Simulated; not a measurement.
# AlBCl (doublet): SPW92, PBE, r2SCAN, B97M-V, PBE0, B3LYP over vertical spin and charge gaps and displaced geometries, cc-pVDZ, part 2 of 3

Gaussian basis; cc-pVDZ, all electrons in the functionals. Earlier steps stand in the parts before.

**15. r2SCAN, displaced geometry v2**

Input file in.yaml:

```yaml
crystal:
  periodic: [false, false, false]
  atoms:
    - {symbol: B, position_ang: [0.103452, 0.770443, -2.412674]}
    - {symbol: Al, position_ang: [-0.061422, -0.536393, -0.701196]}
    - {symbol: Cl, position_ang: [0.015199, 0.173284, 1.269364]}
basis:
  gaussian: {orbitals: cc-pVDZ}
magnetization: {spin_polarized: true, initial_magnetization: 1}
hamiltonian: {xc: {name: r2SCAN}}
output: {forces: true}
```

Command:

```console
$ dft run in.yaml --threads 1 --pin off --events-out ev --progress --plain --max-ram 2393MiB
```

What it wrote:

```text
Functional definition: r2SCAN
  name "r2SCAN"
  cite "Furness, Kaplan, Ning, Perdew & Sun, J. Phys. Chem. Lett. 11, 8208 (2020) doi:10.1021/acs.jpclett.0c02405"
  cite "Furness, Kaplan, Ning, Perdew & Sun, J. Phys. Chem. Lett. 11, 9248 (2020) doi:10.1021/acs.jpclett.0c03077"
  parent r2scan
  parameter k0 = 0.174
  parameter k1 = 0.065
  parameter a1 = 4.9479
  exchange = r2scan_x(k0 = k0, k1 = k1, a1 = a1)
  correlation = r2scan_c
509 factors; integrals over basis functions are off by at most 7.2e-4 eV
mean field evaluation 1: about -19788.9723 eV, gradient 1.3e1 eV
mean field evaluation 2: about -19778.7576 eV, gradient 2.8e1 eV
mean field evaluation 4: about -19790.5014 eV, gradient 3.4e0 eV
mean field evaluation 8: about -19790.6474 eV, gradient 4.5e-1 eV
mean field evaluation 16: about -19790.7821 eV, gradient 3.2e-5 eV
mean field evaluation 32: about -19790.6039 eV, gradient 2.4e-1 eV
mean field evaluation 64: about -19790.5399 eV, gradient 2.4e-4 eV
mean field -19790.78213651 eV, -727.2978288427 hartree, gradient 4.2e-6 eV, S^2 1.278815; 9 other end points of the search recorded, 0 dependent functions left out
the calculation of the forces begins
reference -19790.78214828 eV, -727.2978292754 hartree; 18, 17 occupied and 32, 33 virtual orbitals, 509 factors
Total energy: -19790.78214828 eV, -727.2978292754 hartree
Atom 0 at     0.103452     0.770443    -2.412674 Å, force    -0.011989    -0.095460     0.112858 eV/Å
Atom 1 at    -0.061422    -0.536393    -0.701196 Å, force    -0.017522    -0.178803    -0.896798 eV/Å
Atom 2 at     0.015199     0.173284     1.269364 Å, force     0.029511     0.274264     0.783940 eV/Å
Dipole moment:    -0.034441    -0.289824    -0.097397 e Å
```

It took 21 s on 1 thread of Intel Xeon Platinum 8259CL at 2.50GHz, shared host.

From the report: ⟨S²⟩ of the determinant 1.279 (pure doublet: 0.75). The determinant is far from a pure spin state, so its energy mixes those of several spin states (harmless only where they are near-degenerate, as at dissociation).

From charge 0, doublet: +1.2 kJ/mol.

**16. B97M-V, charge 0, doublet**

Input file in.yaml:

```yaml
crystal:
  periodic: [false, false, false]
  atoms:
    - {symbol: B, position_ang: [0.000000, 0.761887, -2.406751]}
    - {symbol: Al, position_ang: [0.000000, -0.553323, -0.706867]}
    - {symbol: Cl, position_ang: [0.000000, 0.188778, 1.271874]}
basis:
  gaussian: {orbitals: cc-pVDZ}
magnetization: {spin_polarized: true, initial_magnetization: 1}
hamiltonian: {xc: {name: B97M-V}}
```

Launched as before.

What it wrote (excerpt; [...] marks lines left out):

```text
Functional definition: B97M-V
  name "B97M-V"
  cite "Mardirossian & Head-Gordon, J. Chem. Phys. 142, 074111 (2015) doi:10.1063/1.4907719"
  cite "Becke, J. Chem. Phys. 107, 8554 (1997) doi:10.1063/1.475007"
  cite "Vydrov & Van Voorhis, J. Chem. Phys. 133, 244103 (2010) doi:10.1063/1.3521275"
  # Of w^i u^j: cxij and so on, Table III.
[...]
  gx(w, u) = cx00 + cx01*u + cx02*u^2 + (cx10 + cx11*u)*w
[...]
      + integral(e_c_pw_mod_opposite_spin*gos(b97_w_opposite, b97_u_opposite)) + vv10(b, c)
509 factors; integrals over basis functions are off by at most 7.2e-4 eV
[...]
mean field -19788.37155237 eV, -727.2092415097 hartree, gradient 7.0e-6 eV, S^2 0.961410; 9 other end points of the search recorded, 0 dependent functions left out
reference -19788.37159832 eV, -727.2092431983 hartree; 18, 17 occupied and 32, 33 virtual orbitals, 509 factors
Total energy: -19788.37159832 eV, -727.2092431983 hartree
```

Run time: 20 s. Hardware: 1 thread of Intel Xeon Platinum 8259CL at 2.50GHz, shared host.

From the report: ⟨S²⟩ of the determinant 0.961 (pure doublet: 0.75).

**17. B97M-V, charge 1, triplet**

in.yaml: that of step 16 with these lines changed.

```diff
@@ -8,3 +8,4 @@
   gaussian: {orbitals: cc-pVDZ}
-magnetization: {spin_polarized: true, initial_magnetization: 1}
+total_charge: 1
+magnetization: {spin_polarized: true, initial_magnetization: 2}
 hamiltonian: {xc: {name: B97M-V}}
```

Same command.

What it wrote (excerpt; [...] marks lines left out):

```text
Functional definition: B97M-V
  name "B97M-V"
  cite "Mardirossian & Head-Gordon, J. Chem. Phys. 142, 074111 (2015) doi:10.1063/1.4907719"
  cite "Becke, J. Chem. Phys. 107, 8554 (1997) doi:10.1063/1.475007"
  cite "Vydrov & Van Voorhis, J. Chem. Phys. 133, 244103 (2010) doi:10.1063/1.3521275"
  # Of w^i u^j: cxij and so on, Table III.
[...]
  gx(w, u) = cx00 + cx01*u + cx02*u^2 + (cx10 + cx11*u)*w
[...]
      + integral(e_c_pw_mod_opposite_spin*gos(b97_w_opposite, b97_u_opposite)) + vv10(b, c)
509 factors; integrals over basis functions are off by at most 7.2e-4 eV
[...]
mean field -19779.89206552 eV, -726.8976261154 hartree, gradient 4.5e-6 eV, S^2 2.007964; 5 other end points of the search recorded, 0 dependent functions left out
reference -19779.89211622 eV, -726.8976279788 hartree; 18, 16 occupied and 32, 34 virtual orbitals, 509 factors
Total energy: -19779.89211622 eV, -726.8976279788 hartree
```

Wall time 17 s (1 thread of Intel Xeon Platinum 8259CL at 2.50GHz, shared host).

From the report: ⟨S²⟩ of the determinant 2.008 (pure triplet: 2.00).

From charge 0, doublet: +818.1 kJ/mol.

**18. PBE0, charge 0, doublet**

in.yaml: that of step 17 with these lines changed.

```diff
@@ -8,4 +8,4 @@
   gaussian: {orbitals: cc-pVDZ}
-total_charge: 1
-magnetization: {spin_polarized: true, initial_magnetization: 2}
-hamiltonian: {xc: {name: B97M-V}}
+magnetization: {spin_polarized: true, initial_magnetization: 1}
+hamiltonian: {xc: {name: PBE0}}
+output: {forces: true, orbitals: {seedname: orbitals}}
```

Same command.

What it wrote:

```text
Functional definition: PBE0
  name "PBE0"
  cite "Adamo & Barone, J. Chem. Phys. 110, 6158 (1999) doi:10.1063/1.478522"
  cite "Perdew, Burke & Ernzerhof, Phys. Rev. Lett. 77, 3865 (1996) doi:10.1103/PhysRevLett.77.3865"
  parent pbe
  parameter a = 0.25
  parameter kappa = 0.804
  parameter beta = 0.06672455060314922
  exchange = (1 - a)*pbe_x(kappa = kappa, mu = beta*pi^2/3) + a*exact_x
  correlation = pbe_c(beta = beta)
509 factors; integrals over basis functions are off by at most 7.2e-4 eV
mean field evaluation 1: about -19783.5677 eV, gradient 1.0e1 eV
mean field evaluation 2: about -19782.3391 eV, gradient 1.5e1 eV
mean field evaluation 4: about -19784.3922 eV, gradient 7.4e-1 eV
mean field evaluation 8: about -19784.4465 eV, gradient 1.9e-1 eV
mean field evaluation 16: about -19784.5301 eV, gradient 3.2e-3 eV
mean field evaluation 32: about -19784.4299 eV, gradient 3.7e-1 eV
mean field -19784.53013916 eV, -727.0680721778 hartree, gradient 6.1e-6 eV, S^2 1.172170; 6 other end points of the search recorded, 0 dependent functions left out
the calculation of the forces begins
reference -19784.53016288 eV, -727.0680730497 hartree; 18, 17 occupied and 32, 33 virtual orbitals, 509 factors
Total energy: -19784.53016288 eV, -727.0680730497 hartree
Atom 0 at     0.000000     0.761887    -2.406751 Å, force    -0.000000     0.065949    -0.082620 eV/Å
Atom 1 at     0.000000    -0.553323    -0.706867 Å, force     0.000000    -0.256981    -0.422109 eV/Å
Atom 2 at     0.000000     0.188778     1.271874 Å, force    -0.000000     0.191032     0.504729 eV/Å
Dipole moment:     0.000000    -0.310112    -0.126102 e Å
```

Run time: 10 s. Hardware: 1 thread of Intel Xeon Platinum 8259CL at 2.50GHz, shared host.

From the report: ⟨S²⟩ of the determinant 1.172 (pure doublet: 0.75).

**19. PBE0, charge 0, quartet**

in.yaml: that of step 18 with these lines changed.

```diff
@@ -8,4 +8,4 @@
   gaussian: {orbitals: cc-pVDZ}
-magnetization: {spin_polarized: true, initial_magnetization: 1}
+magnetization: {spin_polarized: true, initial_magnetization: 3}
 hamiltonian: {xc: {name: PBE0}}
-output: {forces: true, orbitals: {seedname: orbitals}}
+output: {orbitals: {seedname: orbitals}}
```

The command is unchanged.

What it wrote (excerpt; [...] marks lines left out):

```text
Functional definition: PBE0
  name "PBE0"
  cite "Adamo & Barone, J. Chem. Phys. 110, 6158 (1999) doi:10.1063/1.478522"
  cite "Perdew, Burke & Ernzerhof, Phys. Rev. Lett. 77, 3865 (1996) doi:10.1103/PhysRevLett.77.3865"
  parent pbe
[...]
509 factors; integrals over basis functions are off by at most 7.2e-4 eV
[...]
mean field -19783.99798496 eV, -727.0485158717 hartree, gradient 1.8e-5 eV, S^2 3.763322; 3 other end points of the search recorded, 0 dependent functions left out
reference -19783.99801087 eV, -727.0485168238 hartree; 19, 16 occupied and 31, 34 virtual orbitals, 509 factors
Total energy: -19783.99801087 eV, -727.0485168238 hartree
```

Run time: 2.8 s. Hardware: 1 thread of Intel Xeon Platinum 8259CL at 2.50GHz, shared host.

From the report: ⟨S²⟩ of the determinant 3.763 (pure quartet: 3.75).

From charge 0, doublet: +51.3 kJ/mol.

**20. PBE0, charge 1, singlet**

in.yaml: that of step 19 with these lines changed.

```diff
@@ -8,3 +8,4 @@
   gaussian: {orbitals: cc-pVDZ}
-magnetization: {spin_polarized: true, initial_magnetization: 3}
+total_charge: 1
+magnetization: {spin_polarized: true, initial_magnetization: 0}
 hamiltonian: {xc: {name: PBE0}}
```

Launched as before.

What it wrote (excerpt; [...] marks lines left out):

```text
Functional definition: PBE0
  name "PBE0"
  cite "Adamo & Barone, J. Chem. Phys. 110, 6158 (1999) doi:10.1063/1.478522"
  cite "Perdew, Burke & Ernzerhof, Phys. Rev. Lett. 77, 3865 (1996) doi:10.1103/PhysRevLett.77.3865"
  parent pbe
[...]
509 factors; integrals over basis functions are off by at most 7.2e-4 eV
[...]
mean field -19776.62753339 eV, -726.7776567726 hartree, gradient 4.1e-6 eV, S^2 0.426465; 7 other end points of the search recorded, 0 dependent functions left out
reference -19776.62755936 eV, -726.7776577269 hartree; 17, 17 occupied and 33, 33 virtual orbitals, 509 factors
Total energy: -19776.62755936 eV, -726.7776577269 hartree
```

Wall time 8 s (1 thread of Intel Xeon Platinum 8259CL at 2.50GHz, shared host).

From the report: ⟨S²⟩ of the determinant 0.426 (pure singlet: 0.00).

From charge 0, doublet: +762.5 kJ/mol.

**21. PBE0, charge 1, triplet**

in.yaml: that of step 20 with these lines changed.

```diff
@@ -9,4 +9,4 @@
 total_charge: 1
-magnetization: {spin_polarized: true, initial_magnetization: 0}
+magnetization: {spin_polarized: true, initial_magnetization: 2}
 hamiltonian: {xc: {name: PBE0}}
-output: {orbitals: {seedname: orbitals}}
+output: {forces: true, orbitals: {seedname: orbitals}}
```

Launched as before.

What it wrote:

```text
Functional definition: PBE0
  name "PBE0"
  cite "Adamo & Barone, J. Chem. Phys. 110, 6158 (1999) doi:10.1063/1.478522"
  cite "Perdew, Burke & Ernzerhof, Phys. Rev. Lett. 77, 3865 (1996) doi:10.1103/PhysRevLett.77.3865"
  parent pbe
  parameter a = 0.25
  parameter kappa = 0.804
  parameter beta = 0.06672455060314922
  exchange = (1 - a)*pbe_x(kappa = kappa, mu = beta*pi^2/3) + a*exact_x
  correlation = pbe_c(beta = beta)
509 factors; integrals over basis functions are off by at most 7.2e-4 eV
mean field evaluation 1: about -19771.7982 eV, gradient 2.4e1 eV
mean field evaluation 2: about -19711.0748 eV, gradient 8.8e1 eV
mean field evaluation 4: about -19775.6364 eV, gradient 5.7e0 eV
mean field evaluation 8: about -19776.0724 eV, gradient 1.8e-1 eV
mean field evaluation 16: about -19776.0734 eV, gradient 2.2e-4 eV
mean field evaluation 32: about -19776.0734 eV, gradient 9.3e-3 eV
mean field evaluation 64: about -19771.7982 eV, gradient 2.4e1 eV
mean field -19776.07339096 eV, -726.7572924139 hartree, gradient 3.0e-9 eV, S^2 2.018309; 6 other end points of the search recorded, 0 dependent functions left out
the calculation of the forces begins
reference -19776.07341765 eV, -726.7572933946 hartree; 18, 16 occupied and 32, 34 virtual orbitals, 509 factors
Total energy: -19776.07341765 eV, -726.7572933946 hartree
Atom 0 at     0.000000     0.761887    -2.406751 Å, force     0.000000    -0.581073     0.251227 eV/Å
Atom 1 at     0.000000    -0.553323    -0.706867 Å, force    -0.000000     1.216212     0.556525 eV/Å
Atom 2 at     0.000000     0.188778     1.271874 Å, force     0.000000    -0.635139    -0.807752 eV/Å
Dipole moment:     0.039082    -0.437845    -1.249845 e Å
```

Run time: 16 s. Hardware: 1 thread of Intel Xeon Platinum 8259CL at 2.50GHz, shared host.

From the report: ⟨S²⟩ of the determinant 2.018 (pure triplet: 2.00).

From charge 0, doublet: +816.0 kJ/mol.

**22. PBE0, displaced geometry v1**

Input file in.yaml:

```yaml
crystal:
  periodic: [false, false, false]
  atoms:
    - {symbol: B, position_ang: [-0.022506, 0.746939, -2.376618]}
    - {symbol: Al, position_ang: [-0.023339, -0.584413, -0.687887]}
    - {symbol: Cl, position_ang: [0.024625, 0.216998, 1.248241]}
basis:
  gaussian: {orbitals: cc-pVDZ}
magnetization: {spin_polarized: true, initial_magnetization: 1}
hamiltonian: {xc: {name: PBE0}}
output: {forces: true, orbitals: {seedname: orbitals}}
```

Launched as before.

What it wrote:

```text
Functional definition: PBE0
  name "PBE0"
  cite "Adamo & Barone, J. Chem. Phys. 110, 6158 (1999) doi:10.1063/1.478522"
  cite "Perdew, Burke & Ernzerhof, Phys. Rev. Lett. 77, 3865 (1996) doi:10.1103/PhysRevLett.77.3865"
  parent pbe
  parameter a = 0.25
  parameter kappa = 0.804
  parameter beta = 0.06672455060314922
  exchange = (1 - a)*pbe_x(kappa = kappa, mu = beta*pi^2/3) + a*exact_x
  correlation = pbe_c(beta = beta)
509 factors; integrals over basis functions are off by at most 7.1e-4 eV
mean field evaluation 1: about -19783.5629 eV, gradient 1.0e1 eV
mean field evaluation 2: about -19782.3427 eV, gradient 1.5e1 eV
mean field evaluation 4: about -19784.3768 eV, gradient 7.3e-1 eV
mean field evaluation 8: about -19784.4320 eV, gradient 2.0e-1 eV
mean field evaluation 16: about -19784.5176 eV, gradient 3.3e-3 eV
mean field evaluation 32: about -19784.3306 eV, gradient 1.9e0 eV
mean field -19784.51761666 eV, -727.0676119847 hartree, gradient 9.9e-6 eV, S^2 1.174323; 6 other end points of the search recorded, 0 dependent functions left out
the calculation of the forces begins
reference -19784.51764039 eV, -727.0676128566 hartree; 18, 17 occupied and 32, 33 virtual orbitals, 509 factors
Total energy: -19784.51764039 eV, -727.0676128566 hartree
Atom 0 at    -0.022506     0.746939    -2.376618 Å, force    -0.000401     0.044748    -0.083436 eV/Å
Atom 1 at    -0.023339    -0.584413    -0.687887 Å, force    -0.018696    -0.351927    -0.702992 eV/Å
Atom 2 at     0.024625     0.216998     1.248241 Å, force     0.019097     0.307179     0.786428 eV/Å
Dipole moment:    -0.008424    -0.314714    -0.112623 e Å
```

Wall time 10 s (1 thread of Intel Xeon Platinum 8259CL at 2.50GHz, shared host).

From the report: ⟨S²⟩ of the determinant 1.174 (pure doublet: 0.75).

From charge 0, doublet: +1.2 kJ/mol.

**23. PBE0, displaced geometry v2**

Input file in.yaml:

```yaml
crystal:
  periodic: [false, false, false]
  atoms:
    - {symbol: B, position_ang: [0.103452, 0.770443, -2.412674]}
    - {symbol: Al, position_ang: [-0.061422, -0.536393, -0.701196]}
    - {symbol: Cl, position_ang: [0.015199, 0.173284, 1.269364]}
basis:
  gaussian: {orbitals: cc-pVDZ}
magnetization: {spin_polarized: true, initial_magnetization: 1}
hamiltonian: {xc: {name: PBE0}}
output: {forces: true, orbitals: {seedname: orbitals}}
```

Same command.

What it wrote:

```text
Functional definition: PBE0
  name "PBE0"
  cite "Adamo & Barone, J. Chem. Phys. 110, 6158 (1999) doi:10.1063/1.478522"
  cite "Perdew, Burke & Ernzerhof, Phys. Rev. Lett. 77, 3865 (1996) doi:10.1103/PhysRevLett.77.3865"
  parent pbe
  parameter a = 0.25
  parameter kappa = 0.804
  parameter beta = 0.06672455060314922
  exchange = (1 - a)*pbe_x(kappa = kappa, mu = beta*pi^2/3) + a*exact_x
  correlation = pbe_c(beta = beta)
509 factors; integrals over basis functions are off by at most 7.2e-4 eV
mean field evaluation 1: about -19783.5738 eV, gradient 1.0e1 eV
mean field evaluation 2: about -19782.3688 eV, gradient 1.5e1 eV
mean field evaluation 4: about -19784.3852 eV, gradient 7.2e-1 eV
mean field evaluation 8: about -19784.4386 eV, gradient 1.8e-1 eV
mean field evaluation 16: about -19784.5189 eV, gradient 3.3e-3 eV
mean field evaluation 32: about -19784.3668 eV, gradient 1.4e0 eV
mean field -19784.51887756 eV, -727.0676583219 hartree, gradient 6.3e-6 eV, S^2 1.164636; 6 other end points of the search recorded, 0 dependent functions left out
the calculation of the forces begins
reference -19784.51890132 eV, -727.0676591951 hartree; 18, 17 occupied and 32, 33 virtual orbitals, 509 factors
Total energy: -19784.51890132 eV, -727.0676591951 hartree
Atom 0 at     0.103452     0.770443    -2.412674 Å, force     0.002757     0.022035    -0.023621 eV/Å
Atom 1 at    -0.061422    -0.536393    -0.701196 Å, force    -0.033365    -0.305136    -0.752822 eV/Å
Atom 2 at     0.015199     0.173284     1.269364 Å, force     0.030608     0.283101     0.776443 eV/Å
Dipole moment:    -0.035919    -0.302191    -0.099566 e Å
```

Wall time 10 s (1 thread of Intel Xeon Platinum 8259CL at 2.50GHz, shared host).

From the report: ⟨S²⟩ of the determinant 1.165 (pure doublet: 0.75).

From charge 0, doublet: +1.1 kJ/mol.

**24. B3LYP, charge 0, doublet**

Input file in.yaml:

```yaml
crystal:
  periodic: [false, false, false]
  atoms:
    - {symbol: B, position_ang: [0.000000, 0.761887, -2.406751]}
    - {symbol: Al, position_ang: [0.000000, -0.553323, -0.706867]}
    - {symbol: Cl, position_ang: [0.000000, 0.188778, 1.271874]}
basis:
  gaussian: {orbitals: cc-pVDZ}
magnetization: {spin_polarized: true, initial_magnetization: 1}
hamiltonian: {xc: {name: B3LYP}}
```

Launched as before.

What it wrote (excerpt; [...] marks lines left out):

```text
Functional definition: B3LYP
  name "B3LYP"
  cite "Stephens, Devlin, Chabalowski & Frisch, J. Phys. Chem. 98, 11623 (1994) doi:10.1021/j100096a001"
  cite "Becke, Phys. Rev. A 38, 3098 (1988) doi:10.1103/PhysRevA.38.3098"
  cite "Lee, Yang & Parr, Phys. Rev. B 37, 785 (1988) doi:10.1103/PhysRevB.37.785"
  cite "Vosko, Wilk & Nusair, Can. J. Phys. 58, 1200 (1980) doi:10.1139/p80-159"
[...]
509 factors; integrals over basis functions are off by at most 7.2e-4 eV
[...]
mean field -19793.72243066 eV, -727.4058826598 hartree, gradient 7.0e-6 eV, S^2 0.971060; 5 other end points of the search recorded, 0 dependent functions left out
reference -19793.72263146 eV, -727.4058900389 hartree; 18, 17 occupied and 32, 33 virtual orbitals, 509 factors
Total energy: -19793.72263146 eV, -727.4058900389 hartree
```

Wall time 5 s (1 thread of Intel Xeon Platinum 8259CL at 2.50GHz, shared host).

From the report: ⟨S²⟩ of the determinant 0.971 (pure doublet: 0.75).

**25. B3LYP, charge 0, quartet**

in.yaml: that of step 24 with these lines changed.

```diff
@@ -8,3 +8,3 @@
   gaussian: {orbitals: cc-pVDZ}
-magnetization: {spin_polarized: true, initial_magnetization: 1}
+magnetization: {spin_polarized: true, initial_magnetization: 3}
 hamiltonian: {xc: {name: B3LYP}}
```

The command is unchanged.

What it wrote (excerpt; [...] marks lines left out):

```text
Functional definition: B3LYP
  name "B3LYP"
  cite "Stephens, Devlin, Chabalowski & Frisch, J. Phys. Chem. 98, 11623 (1994) doi:10.1021/j100096a001"
  cite "Becke, Phys. Rev. A 38, 3098 (1988) doi:10.1103/PhysRevA.38.3098"
  cite "Lee, Yang & Parr, Phys. Rev. B 37, 785 (1988) doi:10.1103/PhysRevB.37.785"
  cite "Vosko, Wilk & Nusair, Can. J. Phys. 58, 1200 (1980) doi:10.1139/p80-159"
[...]
509 factors; integrals over basis functions are off by at most 7.2e-4 eV
[...]
mean field -19793.00592412 eV, -727.3795515301 hartree, gradient 1.8e-5 eV, S^2 3.758185; 3 other end points of the search recorded, 0 dependent functions left out
reference -19793.00612981 eV, -727.3795590891 hartree; 19, 16 occupied and 31, 34 virtual orbitals, 509 factors
Total energy: -19793.00612981 eV, -727.3795590891 hartree
```

It took 2.6 s on 1 thread of Intel Xeon Platinum 8259CL at 2.50GHz, shared host.

From the report: ⟨S²⟩ of the determinant 3.758 (pure quartet: 3.75).

From charge 0, doublet: +69.1 kJ/mol.

**26. B3LYP, charge 1, singlet**

in.yaml: that of step 25 with these lines changed.

```diff
@@ -8,3 +8,4 @@
   gaussian: {orbitals: cc-pVDZ}
-magnetization: {spin_polarized: true, initial_magnetization: 3}
+total_charge: 1
+magnetization: {spin_polarized: true, initial_magnetization: 0}
 hamiltonian: {xc: {name: B3LYP}}
```

Same command.

What it wrote (excerpt; [...] marks lines left out):

```text
Functional definition: B3LYP
  name "B3LYP"
  cite "Stephens, Devlin, Chabalowski & Frisch, J. Phys. Chem. 98, 11623 (1994) doi:10.1021/j100096a001"
  cite "Becke, Phys. Rev. A 38, 3098 (1988) doi:10.1103/PhysRevA.38.3098"
  cite "Lee, Yang & Parr, Phys. Rev. B 37, 785 (1988) doi:10.1103/PhysRevB.37.785"
  cite "Vosko, Wilk & Nusair, Can. J. Phys. 58, 1200 (1980) doi:10.1139/p80-159"
[...]
509 factors; integrals over basis functions are off by at most 7.2e-4 eV
[...]
mean field -19785.89415033 eV, -727.1181986639 hartree, gradient 3.0e-6 eV, S^2 0.267689; 7 other end points of the search recorded, 0 dependent functions left out
reference -19785.89436725 eV, -727.1182066355 hartree; 17, 17 occupied and 33, 33 virtual orbitals, 509 factors
Total energy: -19785.89436725 eV, -727.1182066355 hartree
```

It took 9 s on 1 thread of Intel Xeon Platinum 8259CL at 2.50GHz, shared host.

From the report: ⟨S²⟩ of the determinant 0.268 (pure singlet: 0.00).

From charge 0, doublet: +755.3 kJ/mol.

(Continued in part 3 of 3.)
